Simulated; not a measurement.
# SiNH₅ (singlet): wave-function methods side by side at distance N1–H4 along a hydrogen transfer = 1.528 Å, cc-pVDZ, part 2 of 2

Gaussian basis; cc-pVDZ, core rule «outside noble gas», up to 6 orbitals frozen. The steps go on from the part before.

## Step 8: CASSCF and MRCISD+Q, 2 electrons in 2 orbitals

Input file in.yaml:

```yaml
crystal:
  periodic: [false, false, false]
  atoms:
    - {symbol: N, position_ang: [-2.073261, 0.025300, -0.018825]}
    - {symbol: H, position_ang: [-2.370540, 0.993134, -0.018825]}
    - {symbol: H, position_ang: [-2.370540, -0.376999, 0.861435]}
    - {symbol: H, position_ang: [-0.545261, 0.025300, -0.018825]}
    - {symbol: Si, position_ang: [1.100739, 0.025300, -0.018825]}
    - {symbol: H, position_ang: [1.712920, -0.848984, 1.071187]}
    - {symbol: H, position_ang: [1.712920, -0.848984, -1.108837]}
basis:
  gaussian: {orbitals: cc-pVDZ}
correlation: {method: fic_mrcisd_q, electrons: outside_noble_gas, active_space: {window: {electrons: 2, orbitals: 2}}}
```

Launch:

```console
dft run in.yaml --threads 1 --pin off --events-out ev --progress --plain --max-ram 2393MiB
```

What it wrote, cut to the lines that bear on the results:

```text
Functional definition: HF
  name "HF"
  cite "Fock, Z. Phys. 61, 126 (1930) doi:10.1007/BF01340294"
  parent pbe
[...]
538 factors; integrals over basis functions are off by at most 1.4e-3 eV
[...]
mean field -9417.82935575 eV, -346.0988451898 hartree, gradient 4.2e-6 eV, S^2 0.000000; 1 other end points of the search recorded, 0 dependent functions left out; unrestricted orbitals would lower it
reference -9417.82935575 eV, -346.0988451898 hartree; 13, 13 occupied and 44, 44 virtual orbitals, 538 factors
state -9419.40362186 eV, -346.1566984023 hartree
contracted CI cycle   1: correlation 0.00000000 eV, 0.0000000000 hartree, residual 2.50e1 eV
contracted CI cycle   2: correlation -7.36321395 eV, -0.2705931215 hartree, residual 3.72e0 eV
contracted CI cycle   3: correlation -7.56533807 eV, -0.2780210462 hartree, residual 9.78e-1 eV
contracted CI cycle   4: correlation -7.58013673 eV, -0.2785648868 hartree, residual 2.60e-1 eV
contracted CI cycle   5: correlation -7.58144560 eV, -0.2786129868 hartree, residual 9.06e-2 eV
contracted CI cycle   6: correlation -7.58159850 eV, -0.2786186060 hartree, residual 3.62e-2 eV
contracted CI cycle   7: correlation -7.58162482 eV, -0.2786195731 hartree, residual 1.41e-2 eV
contracted CI cycle   8: correlation -7.58162893 eV, -0.2786197243 hartree, residual 5.33e-3 eV
contracted CI cycle   9: correlation -7.58162953 eV, -0.2786197463 hartree, residual 2.22e-3 eV
contracted CI cycle  10: correlation -7.58162963 eV, -0.2786197499 hartree, residual 9.10e-4 eV
state -9419.40362186 eV, -346.1566984023 hartree; corrected -9427.86615780 eV, -346.4676908619 hartree
Total energy: -9427.86615780 eV, -346.4676908619 hartree
```

It took 1.1 s on 1 thread of Intel Xeon 6975P-C, shared host.

From the report: 4 determinants; active occupations 1.58, 0.42.

## Step 9: CASSCF and NEVPT2, 2 electrons in 2 orbitals

in.yaml, as its differences from that of step 8:

```diff
@@ -12,2 +12,2 @@
   gaussian: {orbitals: cc-pVDZ}
-correlation: {method: fic_mrcisd_q, electrons: outside_noble_gas, active_space: {window: {electrons: 2, orbitals: 2}}}
+correlation: {method: sc_nevpt2, electrons: outside_noble_gas, active_space: {window: {electrons: 2, orbitals: 2}}}
```

The command is unchanged.

What it wrote:

```text
Functional definition: HF
  name "HF"
  cite "Fock, Z. Phys. 61, 126 (1930) doi:10.1007/BF01340294"
  parent pbe
  exchange = exact_x
  correlation = 0
538 factors; integrals over basis functions are off by at most 1.4e-3 eV
mean field evaluation 1: about -9413.5423 eV, gradient 3.7e1 eV
mean field evaluation 2: about -9413.5431 eV, gradient 3.7e1 eV
mean field evaluation 4: about -9417.6537 eV, gradient 3.4e0 eV
mean field evaluation 8: about -9417.8278 eV, gradient 2.8e-1 eV
mean field evaluation 16: about -9417.8237 eV, gradient 6.8e-1 eV
mean field -9417.82935575 eV, -346.0988451898 hartree, gradient 4.2e-6 eV, S^2 0.000000; 1 other end points of the search recorded, 0 dependent functions left out; unrestricted orbitals would lower it
reference -9417.82935575 eV, -346.0988451898 hartree; 13, 13 occupied and 44, 44 virtual orbitals, 538 factors
state -9419.40362186 eV, -346.1566984023 hartree
state -9419.40362186 eV, -346.1566984023 hartree; corrected -9426.63662153 eV, -346.4225062375 hartree
Total energy: -9426.63662153 eV, -346.4225062375 hartree
```

Run time: 0.66 s. Hardware: 1 thread of Intel Xeon 6975P-C, shared host.

From the report: 4 determinants; active occupations 1.58, 0.42.

## Step 10: CASSCF and MRCISD+Q, 8 electrons in 8 orbitals

in.yaml, as its differences from that of step 9:

```diff
@@ -12,2 +12,2 @@
   gaussian: {orbitals: cc-pVDZ}
-correlation: {method: sc_nevpt2, electrons: outside_noble_gas, active_space: {window: {electrons: 2, orbitals: 2}}}
+correlation: {method: fic_mrcisd_q, electrons: outside_noble_gas, active_space: {window: {electrons: 8, orbitals: 8}}}
```

The command is unchanged.

What it wrote, cut to the lines that bear on the results:

```text
Functional definition: HF
  name "HF"
  cite "Fock, Z. Phys. 61, 126 (1930) doi:10.1007/BF01340294"
  parent pbe
[...]
538 factors; integrals over basis functions are off by at most 1.4e-3 eV
[...]
mean field -9417.82935575 eV, -346.0988451898 hartree, gradient 4.2e-6 eV, S^2 0.000000; 1 other end points of the search recorded, 0 dependent functions left out; unrestricted orbitals would lower it
reference -9417.82935575 eV, -346.0988451898 hartree; 13, 13 occupied and 44, 44 virtual orbitals, 538 factors
state -9421.42798522 eV, -346.2310923836 hartree
contracted CI cycle   1: correlation 0.00000000 eV, 0.0000000000 hartree, residual 2.15e1 eV
contracted CI cycle   2: correlation -5.73115885 eV, -0.2106162030 hartree, residual 3.89e0 eV
contracted CI cycle   3: correlation -5.91766706 eV, -0.2174702532 hartree, residual 1.05e0 eV
[...]
contracted CI cycle   3: correlation -6.35797659 eV, -0.2336513301 hartree, residual 1.08e0 eV
contracted CI cycle   4: correlation -6.37474674 eV, -0.2342676217 hartree, residual 3.21e-1 eV
contracted CI cycle   5: correlation -6.37633872 eV, -0.2343261259 hartree, residual 1.14e-1 eV
contracted CI cycle   6: correlation -6.37655828 eV, -0.2343341945 hartree, residual 4.45e-2 eV
contracted CI cycle   7: correlation -6.37659179 eV, -0.2343354261 hartree, residual 1.79e-2 eV
contracted CI cycle   8: correlation -6.37659737 eV, -0.2343356310 hartree, residual 7.85e-3 eV
contracted CI cycle   9: correlation -6.37659844 eV, -0.2343356703 hartree, residual 3.58e-3 eV
contracted CI cycle  10: correlation -6.37659864 eV, -0.2343356780 hartree, residual 1.53e-3 eV
state -9420.93565367 eV, -346.2129995329 hartree; corrected -9427.92326481 eV, -346.4697895058 hartree
state -9421.42798522 eV, -346.2310923836 hartree; corrected -9427.95795634 eV, -346.4710643960 hartree
[...]
Total energy: -9427.95795634 eV, -346.4710643960 hartree
```

Wall time 15 s (1 thread of Intel Xeon 6975P-C, shared host); peak memory 0.34 GiB.

From the report: 4,900 determinants; active occupations 1.99, 1.98, 1.97, 1.71, 0.29, 0.02, 0.02, 0.01.

## Step 11: CASSCF and NEVPT2, 8 electrons in 8 orbitals

in.yaml, as its differences from that of step 10:

```diff
@@ -12,2 +12,2 @@
   gaussian: {orbitals: cc-pVDZ}
-correlation: {method: fic_mrcisd_q, electrons: outside_noble_gas, active_space: {window: {electrons: 8, orbitals: 8}}}
+correlation: {method: sc_nevpt2, electrons: outside_noble_gas, active_space: {window: {electrons: 8, orbitals: 8}}}
```

The command is unchanged.

What it wrote, cut to the lines that bear on the results:

```text
Functional definition: HF
  name "HF"
  cite "Fock, Z. Phys. 61, 126 (1930) doi:10.1007/BF01340294"
  parent pbe
[...]
538 factors; integrals over basis functions are off by at most 1.4e-3 eV
[...]
mean field -9417.82935575 eV, -346.0988451898 hartree, gradient 4.2e-6 eV, S^2 0.000000; 1 other end points of the search recorded, 0 dependent functions left out; unrestricted orbitals would lower it
reference -9417.82935575 eV, -346.0988451898 hartree; 13, 13 occupied and 44, 44 virtual orbitals, 538 factors
state -9421.42798522 eV, -346.2310923836 hartree
state -9421.42798522 eV, -346.2310923836 hartree; corrected -9426.55738833 eV, -346.4195944709 hartree
state -9421.30419410 eV, -346.2265431437 hartree
state -9421.30419410 eV, -346.2265431437 hartree; corrected -9426.51825360 eV, -346.4181562963 hartree
state -9421.42798522 eV, -346.2310923836 hartree; corrected -9426.55738833 eV, -346.4195944709 hartree
state -9420.93565367 eV, -346.2129995329 hartree
state -9420.93565367 eV, -346.2129995329 hartree; corrected -9426.60167608 eV, -346.4212220157 hartree
state -9420.93565367 eV, -346.2129995329 hartree; corrected -9426.60167608 eV, -346.4212220157 hartree
the orbitals are reached from a further start. From the first start the search ends at -9421.42796174 eV, -346.2310915209 hartree
WARN: the results are in doubt because another end's mean lies 0.492 eV lower, and its corrected mean 0.044 eV higher
Total energy: -9426.60167608 eV, -346.4212220157 hartree
In doubt: another end's mean lies 0.492 eV lower, and its corrected mean 0.044 eV higher
```

Wall time 9.5 s (1 thread of Intel Xeon 6975P-C, shared host).

From the report: 4,900 determinants; active occupations 1.98, 1.98, 1.97, 1.63, 0.37, 0.03, 0.02, 0.02. The program marks this result as in doubt; its last lines say why.

## Step 12: The ladder

No level here is safe as a reference; RCCSDT(Q) serves as a yardstick only. Rows without a time come out of other runs: HF, MP2 and CCSD of CCSD(T), CCSDT of CCSDT(Q), CASSCF and MRCISD of the multireference runs. The times of RCCSD(T), UCCSD(T) include forces.

Differences are taken before rounding.

```
           method  energy from the lowest RHF (meV)  from RCCSDT(Q) (meV)    time
              RHF                               0.0              +10198.8        
              UHF                           -1532.6               +8666.1        
             RMP2                           -8445.3               +1753.5        
             UMP2                           -8460.4               +1738.4        
             CISD                           -8479.7               +1719.1   2.4 s
            RCCSD                           -9640.7                +558.1        
            UCCSD                           -9768.5                +430.3        
         RCCSD(T)                          -10079.6                +119.2   2.8 s
         UCCSD(T)                           -9983.9                +214.9    11 s
          BCCD(T)                          -10078.8                +119.9   1.4 s
           RCCSDT                          -10144.6                 +54.1        
        RCCSDT(Q)                          -10198.8                     0    44 s
      CASSCF pair                           -1574.3               +8624.5        
      NEVPT2 pair                           -8807.3               +1391.5  0.66 s
      MRCISD pair                           -9155.9               +1042.9        
    MRCISD+Q pair                          -10036.8                +162.0   1.1 s
  CASSCF frontier                           -3598.6               +6600.1        
  MRCISD frontier                           -9533.6                +665.1        
MRCISD+Q frontier                          -10128.6                 +70.2    15 s
```

Among the levels timed on like hardware and quicker than the yardstick, those that no quicker one beats, quickest first: NEVPT2 pair (0.66 s, +1391.5 meV); MRCISD+Q pair (1.1 s, +162.0 meV); BCCD(T) (1.4 s, +119.9 meV); RCCSD(T) (2.8 s, +119.2 meV); MRCISD+Q frontier (15 s, +70.2 meV).

Not comparable, so not listed: CASSCF and NEVPT2, 8 electrons in 8 orbitals (they don't share determinant, frozen orbitals or solution with the rows shown, or repeat one).

## Step 13: Results

What follows sums up all 2 parts.

```
                        quantity        value
  RCCSDT(Q) below the RHF energy  -10.1988 eV
             RMP2 from RCCSDT(Q)  +1753.5 meV
             UMP2 from RCCSDT(Q)  +1738.4 meV
            RCCSD from RCCSDT(Q)   +558.1 meV
         RCCSD(T) from RCCSDT(Q)   +119.2 meV
         UCCSD(T) from RCCSDT(Q)   +214.9 meV
      NEVPT2 pair from RCCSDT(Q)  +1391.5 meV
    MRCISD+Q pair from RCCSDT(Q)   +162.0 meV
MRCISD+Q frontier from RCCSDT(Q)    +70.2 meV
                   T1 diagnostic        0.031
```

RCCSD(T) lands +119.2 meV from the yardstick (1.2 % of the correlation energy). CCSD(T) misses by +119.2 meV on the restricted determinant and by +214.9 meV on the unrestricted one; the two need not hold the same state or core. Warnings: restricted reference is unstable; spin contamination; large T1 diagnostic.
